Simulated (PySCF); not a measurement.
## Working out the ionisation energy of Ne

Ne [Ne] (1S) → Ne⁺ [He] 2s2 2p5 (2P). All numbers are calculated (PySCF 2.14, the non-relativistic Hamiltonian (point nucleus), in aug-pcseg-3 (6s5p5d3f2g, 85 functions)). Frozen: 1s2. Energies in hartree (1 hartree = 27.21139 eV):

| part | Ne (lower) | Ne⁺ (upper) |
| --- | --- | --- |
| UHF | -128.544960 | -127.821982 |
| CCSD correlation | -0.286244 | -0.221027 |
| (T) | -0.005363 | -0.002865 |

Task: What does Hartree-Fock give?

Result: (-127.821982) − (-128.544960) = 0.722978 hartree = 19.673 eV.

Task: What do CCSD and CCSD(T) give?

Result: The CCSD correlation energies differ by 0.065217 hartree = 1.775 eV and the triples by 0.002498 hartree = 0.068 eV, so CCSD gives 21.448 eV and CCSD(T) 21.516 eV.

Measured between the centres of the two terms (NIST): 21.597 eV, so CCSD(T) (valence) is off by -0.081 eV.

What remains against the reference includes basis incompleteness, the frozen core and higher excitations.
